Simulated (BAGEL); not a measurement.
**CH3F (SMILES CF): HF/6-31G(d) (density fitting with qzvpp-jkfit, spherical functions)**

Aim: the energy change on altering one bond length of CH3F at HF/6-31G* (density fitting with qzvpp-jkfit, spherical functions), from 2 runs. 

Program for the calculation: BAGEL 1.2.2.

7 further runs of the same task are left out: 5 that didn't finish, 2 set aside as unsound or not needed. Runs told in other sessions of the task aren't counted.

**What was measured.**

From NIST CCCBDB, for the gas: dipole moment 1.85 D.

The runs below are set against these values where they give the same quantity.

## 1. The structure to begin with

CH3F: 5 atoms, total charge 0, spin state singlet. As SMILES, `CF`. The coordinates come from a PBE0-D4/def2-TZVP relaxation.

Bond lengths: C1–F2 1.376 Å, C1–H3 1.092 Å, C1–H4 1.092 Å, C1–H5 1.092 Å. Angles: F2–C1–H3 109.1°, F2–C1–H4 109.1°, F2–C1–H5 109.1°, H3–C1–H4 109.9°, H3–C1–H5 109.9°, H4–C1–H5 109.9°.

## 2. The energy at HF/6-31G(d) (density fitting with qzvpp-jkfit, spherical functions)

job.json reads:

```json
{ "bagel": [

{
  "title": "molecule",
  "basis": "6-31gs.json",
  "df_basis": "qzvpp-jkfit",
  "angstrom": "true",
  "geometry": [
    { "atom": "C", "xyz": [   -0.050700,    0.032900,    0.007800 ] },
    { "atom": "F", "xyz": [    1.094100,   -0.710500,   -0.168600 ] },
    { "atom": "H", "xyz": [   -0.918700,   -0.626900,   -0.058000 ] },
    { "atom": "H", "xyz": [   -0.104800,    0.796000,   -0.772000 ] },
    { "atom": "H", "xyz": [   -0.019800,    0.508500,    0.990700 ] }
  ]
},
{ "title": "hf" },
{ "title": "print", "file": "orbitals.molden", "orbitals": "true" }

]}
```

The basis set 6-31G* is read from a file made from the Basis Set Exchange's data (not shown).

Command:

```bash
BAGEL_NUM_THREADS=1 BAGEL job.json > job.out
```

What it wrote:

```text
* using 1 threads per process

  ===============================================================
  ===============================================================

  *** Geometry ***

  { "atom" : "C", "xyz" : [     -0.095809,      0.062172,      0.014740 ] },
  { "atom" : "F", "xyz" : [      2.067549,     -1.342650,     -0.318608 ] },
  { "atom" : "H", "xyz" : [     -1.736091,     -1.184669,     -0.109604 ] },
  { "atom" : "H", "xyz" : [     -0.198043,      1.504222,     -1.458869 ] },
  { "atom" : "H", "xyz" : [     -0.037417,      0.960926,      1.872152 ] },

  Number of auxiliary basis functions:      206

  Since a DF basis is specified, we compute 2- and 3-index integrals:
    o Being stored without compression. Storage requirement is 0.002 GB

  Number of basis functions:       34
  Number of electrons      :       18

    * METHOD: MOLECULE                             0.03

  *** RHF ***

  === Nuclear Repulsion ===
    37.4512500556

      * DIIS with orbital gradients will be used.

  === RHF iteration (6-31gs.json) ===
      0       -138.95135186          0.02983417           0.00
      1       -139.01003657          0.01639667           0.00
      2       -139.03210010          0.00239544           0.00
      3       -139.03265983          0.00038457           0.00
      4       -139.03267630          0.00010942           0.00
      5       -139.03267818          0.00002771           0.00
      6       -139.03267833          0.00000455           0.00
      7       -139.03267834          0.00000043           0.00
      8       -139.03267834          0.00000012           0.00
      9       -139.03267834          0.00000004           0.00
     10       -139.03267834          0.00000001           0.00
    * SCF iteration converged.

    * Permanent dipole moment:
           (    0.666095,    -0.432510,    -0.102640) a.u.

    * METHOD: HF                                   0.06

    * METHOD: PRINT                                0.00

  ===============================================================
```

Run time: 0.26 s. Hardware: 1 thread of Arm Neoverse V2, shared host.

## 3. The distorted shape at the same level

input.json reads:

```json
{ "bagel": [

{
  "title": "molecule",
  "basis": "6-31gs.json",
  "df_basis": "qzvpp-jkfit",
  "angstrom": "true",
  "geometry": [
    { "atom": "C", "xyz": [   -0.034471,   -0.196017,    0.241726 ] },
    { "atom": "F", "xyz": [    1.110329,   -0.939417,    0.065326 ] },
    { "atom": "H", "xyz": [   -0.902471,   -0.855817,    0.175926 ] },
    { "atom": "H", "xyz": [   -0.104800,    0.796000,   -0.772000 ] },
    { "atom": "H", "xyz": [   -0.003571,    0.279583,    1.224626 ] }
  ]
},
{ "title": "hf" },
{ "title": "print", "file": "orbitals.molden", "orbitals": "true" }

]}
```

The basis set 6-31G* is read from a file made from the Basis Set Exchange's data (not shown).

Command:

```bash
BAGEL_NUM_THREADS=1 BAGEL input.json > input.out
```

What it wrote:

```text
* using 1 threads per process

  ===============================================================
  ===============================================================

  *** Geometry ***

  { "atom" : "C", "xyz" : [     -0.065141,     -0.370418,      0.456796 ] },
  { "atom" : "F", "xyz" : [      2.098218,     -1.775241,      0.123448 ] },
  { "atom" : "H", "xyz" : [     -1.705423,     -1.617260,      0.332452 ] },
  { "atom" : "H", "xyz" : [     -0.198043,      1.504222,     -1.458869 ] },
  { "atom" : "H", "xyz" : [     -0.006748,      0.528335,      2.314208 ] },

  Number of auxiliary basis functions:      206

  Since a DF basis is specified, we compute 2- and 3-index integrals:
    o Being stored without compression. Storage requirement is 0.002 GB

  Number of basis functions:       34
  Number of electrons      :       18

    * METHOD: MOLECULE                             0.03

  *** RHF ***

  === Nuclear Repulsion ===
    36.4314376550

      * DIIS with orbital gradients will be used.

  === RHF iteration (6-31gs.json) ===
      0       -138.90312652          0.03038624           0.00
      1       -138.96300012          0.01738741           0.00
      2       -138.98790324          0.00248590           0.00
      3       -138.98857958          0.00046978           0.00
      4       -138.98860727          0.00015561           0.00
      5       -138.98861161          0.00003490           0.00
      6       -138.98861187          0.00000525           0.00
      7       -138.98861188          0.00000080           0.00
      8       -138.98861188          0.00000024           0.00
      9       -138.98861188          0.00000010           0.00
     10       -138.98861188          0.00000001           0.00
     11       -138.98861188          0.00000000           0.00
    * SCF iteration converged.

    * Permanent dipole moment:
           (    0.646747,    -0.312265,    -0.216250) a.u.

    * METHOD: HF                                   0.06

    * METHOD: PRINT                                0.00

  ===============================================================
```

Run time: 0.26 s. Hardware: 1 thread of Arm Neoverse V2, shared host.

## 4. Results

At HF/6-31G* (density fitting with qzvpp-jkfit, spherical functions):

| quantity | value |
| --- | --- |
| first shape: total energy | -139.03268 Eh |
| first shape: dipole moment | 2.04 D |
| first shape: HOMO energy | -14.21 eV |
| first shape: LUMO energy | 6.76 eV |
| first shape: HOMO–LUMO gap | 20.97 eV |
| distorted shape: total energy | -138.98861 Eh |
| distorted shape: dipole moment | 1.91 D |
| distorted shape: HOMO energy | -12.84 eV |
| distorted shape: LUMO energy | 5.37 eV |
| distorted shape: HOMO–LUMO gap | 18.21 eV |
| energy change with the C1–H4 bond stretched from 1.092 to 1.420 Å | 1.199 eV |

In words: With the C1–H4 bond stretched from 1.092 to 1.420 Å the energy rises by 1.20 eV (28 kcal/mol). The first shape isn't relaxed at this level, so the change isn't measured from a minimum. Experiment gives 1.85 D for the dipole moment (NIST CCCBDB), so the computed value is 0.19 D (10 %) too high.
